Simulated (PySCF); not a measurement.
# H2S2 (SMILES SS): levels of theory compared

Wanted: a comparison of 6 runs (HF/3-21G, B2PLYP/def2-TZVPP, CAM-B3LYP/def2-TZVPP, M06-L/def2-TZVPP, SVWN5/def2-TZVPP, TPSS/def2-TZVPP) of H2S2. Input form: a Python script.

Program for the calculation: PySCF 2.14.0.

1 further run of the same task is left out (set aside as unsound or not needed).

## Step 1: Starting point

The species is H2S2 (4 atoms), meant as a singlet with charge 0. SMILES: `SS`. Geometry: relaxed at PBE0-D4/def2-TZVP.

Bond lengths: S1–S2 2.046 Å, S1–H3 1.347 Å, S2–H4 1.347 Å. Angles: S1–S2–H4 98.6°, S2–S1–H3 98.6°.

## Step 2: The energy at HF/3-21G (run 1)

geometry.xyz reads:

```xyz
4
H2S2
S      0.784480    -0.789210     0.166690
S      0.060220     1.121560     0.067360
H     -0.225420    -1.352590     0.856880
H     -0.619290     1.020250    -1.090950
```

input.py reads:

```python
# SS
from pyscf import gto

system = gto.Mole()
system.atom = 'geometry.xyz'
system.verbose = 3
system.basis = '3-21g'
system.max_memory = 1860
system.build()

mf = system.RHF()
mf.conv_tol = 1e-10
mf.kernel()
if not mf.converged:
    mf = mf.newton().run(mf.mo_coeff, mf.mo_occ)

e_tot = mf.e_tot
print('E = %.10f Eh' % e_tot)
```

On the command line:

```console
OMP_NUM_THREADS=1 python input.py
```

Output:

```text
converged SCF energy = -792.242052952614
E = -792.2420529526 Eh
```

It took 0.76 s on 1 thread of Arm Neoverse V1, shared host; peak memory 0.12 GiB.

## Step 3: The energy at B2PLYP/def2-TZVPP (run 2)

job.py reads:

```python
# SS
from pyscf import gto, dft, mp

mol = gto.M(
    atom='''
S        0.784480      -0.789210       0.166690
S        0.060220       1.121560       0.067360
H       -0.225420      -1.352590       0.856880
H       -0.619290       1.020250      -1.090950
''',
    charge=0,
    basis='def2-tzvpp',
    verbose=3,
    max_memory=1860,
)

mf = dft.RKS(mol)
mf.xc = '0.53*HF + 0.47*B88, 0.73*LYP'
mf.grids.level = 5
mf.conv_tol = 1e-10
mf.kernel()
if not mf.converged:
    mf = mf.newton().run(mf.mo_coeff, mf.mo_occ)

pt = mp.MP2(mf, frozen=10).run()
energy = mf.e_tot + 0.27 * pt.e_corr
print('PT2 part  %.8f' % (0.27 * pt.e_corr))
print('Final energy', energy)
```

On the command line:

```console
OMP_NUM_THREADS=1 python job.py
```

Output:

```text
converged SCF energy = -797.235221965831
E(RMP2) = -797.676205033264  E_corr = -0.440983067432929
E(SCS-RMP2) = -797.675743309431  E_corr = -0.440521343600116
PT2 part  -0.11906543
Final energy -797.3542873940379
```

It took 14 s on 1 thread of Arm Neoverse V1, shared host; peak memory 0.58 GiB.

Runs 3 to 5 aren't shown in full; the table further down has their settings and results.

## Step 4: The energy at TPSS/def2-TZVPP (run 6)

mol.xyz reads:

```xyz
4
H2S2
S      0.784480    -0.789210     0.166690
S      0.060220     1.121560     0.067360
H     -0.225420    -1.352590     0.856880
H     -0.619290     1.020250    -1.090950
```

job.py reads:

```python
from pyscf import gto, dft

mol = gto.M(
    atom='mol.xyz',
    spin=0,
    max_memory=1860,
    verbose=4,
    basis='def2-tzvpp',
    charge=0,
)

mf = dft.RKS(mol)
mf.xc = 'tpss'
mf.conv_tol = 1e-10
mf.grids.level = 5
mf.kernel()
if not mf.converged:
    mf = mf.newton().run(mf.mo_coeff, mf.mo_occ)

e_tot = mf.e_tot
print('Final energy', e_tot)
```

On the command line:

```console
OMP_NUM_THREADS=1 python job.py
```

Output:

```text
PySCF version 2.14.0

[INPUT] num. atoms = 4
[INPUT] num. electrons = 34
[INPUT] charge = 0
[INPUT] spin (= nelec alpha-beta = 2S) = 0
[INPUT] symmetry False subgroup None
[INPUT] Mole.unit = angstrom
[INPUT] Symbol           X                Y                Z      unit          X                Y                Z       unit  Magmom
[INPUT]  1 S      0.784480000000  -0.789210000000   0.166690000000 AA    1.482452350199  -1.491390754768   0.314998447704 Bohr   0.0
[INPUT]  2 S      0.060220000000   1.121560000000   0.067360000000 AA    0.113799307221   2.119441232267   0.127291951751 Bohr   0.0
[INPUT]  3 H     -0.225420000000  -1.352590000000   0.856880000000 AA   -0.425982062999  -2.556024658825   1.619268521617 Bohr   0.0
[INPUT]  4 H     -0.619290000000   1.020250000000  -1.090950000000 AA   -1.170288491682   1.927993078588  -2.061596715594 Bohr   0.0

nuclear repulsion = 85.4431434225536
number of shells = 40
number of NR pGTOs = 158
number of NR cGTOs = 112
basis = def2-tzvpp
ecp = {}

******** <class 'pyscf.dft.rks.RKS'> ********
method = RKS
initial guess = minao
damping factor = 0
level_shift factor = 0
DIIS = <class 'pyscf.scf.diis.CDIIS'>
diis_start_cycle = 1
diis_space = 8
diis_damp = 0
SCF conv_tol = 1e-10
SCF conv_tol_grad = None
SCF max_cycles = 50
direct_scf = True
direct_scf_tol = 1e-13
XC library pyscf.dft.libxc version 7.0.0
    S. Lehtola, C. Steigemann, M. J.T. Oliveira, and M. A.L. Marques.,  SoftwareX 7, 1–5 (2018)
XC functionals = tpss
    J. Tao, J. P. Perdew, V. N. Staroverov, and G. E. Scuseria.,  Phys. Rev. Lett. 91, 146401 (2003)
    J. Tao, J. P. Perdew, V. N. Staroverov, and G. E. Scuseria.,  Phys. Rev. Lett. 91, 146401 (2003)
radial grids:
    Treutler-Ahlrichs [JCP 102, 346 (1995); DOI:10.1063/1.469408] (M4) radial grids

becke partition: Becke, JCP 88, 2547 (1988); DOI:10.1063/1.454033
pruning grids: <function nwchem_prune>
grids dens level: 5
symmetrized grids: False
atomic radii adjust function: <function treutler_atomic_radii_adjust>
small_rho_cutoff = 0
Set gradient conv threshold to 1e-05
Initial guess from minao.
tot grids = 133176
init E= -797.749544411006
  HOMO = -0.275195360259986  LUMO = -0.0997131667844471  gap/eV = 4.77511
cycle= 1 E= -797.652731789549  delta_E= 0.0968  |g|= 0.175  |ddm|= 1.59
  HOMO = -0.210723193955252  LUMO = -0.0415537801833032  gap/eV = 4.60333
cycle= 2 E= -797.65200859173  delta_E= 0.000723  |g|= 0.166  |ddm|= 0.406
  HOMO = -0.236165756081923  LUMO = -0.0659669237087925  gap/eV = 4.63135
cycle= 3 E= -797.660237929845  delta_E= -0.00823  |g|= 0.0538  |ddm|= 0.225
  HOMO = -0.235864568893145  LUMO = -0.0649267417221679  gap/eV = 4.65146
cycle= 4 E= -797.660798687301  delta_E= -0.000561  |g|= 0.0134  |ddm|= 0.0409
  HOMO = -0.235224519191141  LUMO = -0.0641953623954663  gap/eV = 4.65394
cycle= 5 E= -797.660835124901  delta_E= -3.64e-05  |g|= 0.00149  |ddm|= 0.0113
  HOMO = -0.235211693206043  LUMO = -0.0641539131040112  gap/eV = 4.65472
cycle= 6 E= -797.660835516462  delta_E= -3.92e-07  |g|= 0.000384  |ddm|= 0.0012
  HOMO = -0.235232058345937  LUMO = -0.0641771732060228  gap/eV = 4.65464
cycle= 7 E= -797.660835544823  delta_E= -2.84e-08  |g|= 7.38e-05  |ddm|= 0.000308
  HOMO = -0.235225744512201  LUMO = -0.0641743526259404  gap/eV = 4.65455
cycle= 8 E= -797.660835546264  delta_E= -1.44e-09  |g|= 2.46e-05  |ddm|= 7.32e-05
  HOMO = -0.235226742125514  LUMO = -0.0641749385032284  gap/eV = 4.65456
cycle= 9 E= -797.660835546408  delta_E= -1.44e-10  |g|= 2.92e-06  |ddm|= 1.92e-05
  HOMO = -0.235226797708934  LUMO = -0.0641749230900679  gap/eV = 4.65456
cycle= 10 E= -797.660835546407  delta_E= 9.09e-13  |g|= 2.62e-07  |ddm|= 2.89e-06
  HOMO = -0.235226784617971  LUMO = -0.0641749142016756  gap/eV = 4.65456
Extra cycle  E= -797.660835546415  delta_E= -7.28e-12  |g|= 3.67e-07  |ddm|= 5.32e-07
converged SCF energy = -797.660835546415
Final energy -797.6608355464145
```

Wall time 26 s (1 thread of Arm Neoverse V1, shared host); peak memory 0.62 GiB.

## Step 5: The series

```tsv
run	level	frozen core orbitals	integration grid	energy (Eh)	dipole moment (D)	HOMO energy (eV)	LUMO energy (eV)	wall time
1	HF/3-21G	–	–	-792.242053	2.02	-10.80	2.60	0.76 s
2	B2PLYP/def2-TZVPP	10	5	-797.354287	1.23	-8.56	0.53	14 s
3	CAM-B3LYP/def2-TZVPP	–	5	-797.630113	1.23	-8.85	0.26	20 s
4	M06-L/def2-TZVPP	–	5	-797.601820	1.19	-6.49	-1.55	26 s
5	SVWN5/def2-TZVPP	–	5	-794.864968	1.26	-6.37	-2.11	8.1 s
6	TPSS/def2-TZVPP	–	5	-797.660836	1.19	-6.40	-1.75	26 s
```

## Step 6: Summary of results

```
            quantity          value
 run 6: total energy  -797.66084 Eh
run 6: dipole moment         1.19 D
  run 6: HOMO energy       -6.40 eV
  run 6: LUMO energy       -1.75 eV
run 6: HOMO–LUMO gap        4.65 eV
```

What this shows: The dipole moment (its size) runs from 1.19 D (TPSS/def2-TZVPP) to 2.02 D (HF/3-21G). The two ends differ in method and basis. The HOMO–LUMO gap runs from 4.26 eV (SVWN5/def2-TZVPP) to 13.40 eV (HF/3-21G). Totals of different functionals can't be ranked against each other. All runs together took 94 s, the longest 26 s.
